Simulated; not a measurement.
**Property card for HfO2**

HfO2:
```
HfO2
1.0
    5.16188     0.00000     0.00000
    0.00000     5.21221     0.00000
   -0.89846     0.00000     5.27695
Hf O
4 8
Direct
  0.27574   0.45712   0.70839
  0.72426   0.54288   0.29161
  0.72426   0.95712   0.79161
  0.27574   0.04288   0.20839
  0.44918   0.74282   0.97664
  0.55082   0.25718   0.02336
  0.55082   0.24282   0.52336
  0.44918   0.75718   0.47664
  0.06709   0.32855   0.34852
  0.93291   0.67145   0.65148
  0.93291   0.82855   0.15148
  0.06709   0.17145   0.84852
```

Space group P2_1/c (No. 14); conventional cell a = 5.162 Å, b = 5.212 Å, c = 5.353 Å, α = γ = 90.00°, β = 99.66°.

Method: the unnamed program at the PBE level (PAW). Structure relaxed to zero pressure with the same functional. Other levels are named where they apply.

Cell and energy:

- Volume per atom: 11.83 Å³
- Density: 9.85 g/cm³
- Formation energy from the elements (no fitted shifts): -3.44 eV/atom

Electronic structure:

- Band gap: 4.04 eV (indirect)
- Valence-band maximum: at Γ
- Conduction-band minimum: at Y2 (k = 0.500, 0.000, 0.000 in fractions of the reciprocal vectors)
- Smallest direct gap on the standard path: 4.13 eV
- Electron effective mass: 1.1, 1.1, 4.5 mₑ (principal values)
- Electron effective mass with spin–orbit coupling: 1.1, 1.1, 4.7 mₑ (principal values)
- Hole effective mass: 1.7 along z (mₑ)
- Hole effective mass with spin–orbit coupling: 1.7, 2.4, 8.0 mₑ (principal values)
- Gap with spin–orbit coupling: 4.04 eV

Measured values beside these (the calculation is for a static lattice, so differences also hold thermal and zero-point effects unless the basis says static lattice):

| quantity | measured | PBE | basis and source |
|---|---|---|---|
| gap (eV) | 5.70 | 4.04 (4.04 with spin–orbit coupling) | temperature not stated; as given in Kamal Choudhary, Qin Zhang, Andrew C.E. Reid et al., Scientific Data (2018), arXiv:1804.01032 |

The cell was relaxed with PBE under the symmetry of its start. The run is not spin-polarised. The references are the lowest solids computed at this level, not always the standard phases (solids in place of the gases). Spin–orbit coupling is left out wherever it is not named.

Potentials: the earlier of the program's two PAW sets.
